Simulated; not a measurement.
# Na, first-principles data

Na (bcc (W type), space group No. 229), a = 4.1971 Å, b = 4.1971 Å, c = 4.1971 Å, α = 90.00°, β = 90.00°, γ = 90.00°; the cell used has 1 atom.

Space group Im-3m (No. 229), bcc (W type); conventional cell a = b = c = 4.197 Å, α = β = γ = 90.00°.

Method: DFT-PBE with PAW potentials. The cell and atoms are relaxed at this level. Other levels are named where they apply.

Cell and energy:

```json
{
 "volume_per_atom": "36.97 Å³",
 "density": "1.03 g/cm³"
}
```

Electronic structure:

```json
{
  "electronic_character": "metallic (no gap)",
  "Density of states at the Fermi level": "0.47 states/eV per atom (mean over ±0.08 eV)"
}
```

Mechanics:

```json
{
 "Bulk modulus (Birch–Murnaghan fit)": "7.8 GPa",
 "Pressure derivative B′": "3.7",
 "Elastic constants (relaxed ions, GPa)": "C11 = 8.7, C12 = 7.3, C44 = 6.2",
 "mechanical_stability": "stable (all eigenvalues of C positive)",
 "hill_bulk_and_shear_moduli": "7.8 and 2.7 GPa",
 "Young's modulus": "7.3 GPa",
 "Poisson's ratio": "0.34",
 "debye_temperature_from_the_elastic_constants": "163 K"
}
```

Measured values beside these (the calculation is for a static lattice, so differences also hold thermal and zero-point effects unless the basis says static lattice):

```tsv
quantity	measured	PBE	basis and source
a (Å)	4.214	4.197	static lattice; 0 K; static lattice: zero-point anharmonic expansion removed; as given in Daniel Mejia-Rodriguez, S. B. Trickey, Physical review. B. (2018), arXiv:1807.09216
B₀ (GPa)	7.9	7.8	static lattice; 0 K; 0 K value with the zero-point phonon effect removed; as given in Daniel Mejia-Rodriguez, S. B. Trickey, Physical review. B. (2018), arXiv:1807.09216
C11 (GPa)	8.2	8.7	temperature not stated; as given in arXiv:1601.06701
C12 (GPa)	6.7	7.3	temperature not stated; as given in arXiv:1601.06701
C44 (GPa)	5.5	6.2	temperature not stated; as given in arXiv:1601.06701
```

The cell was relaxed with PBE under the symmetry of its start. As this level gives no gap, shear constants depend on the k-mesh and smearing (Fermi–Dirac, 0.1 eV here).

Potentials: the earlier of the program's two PAW sets.
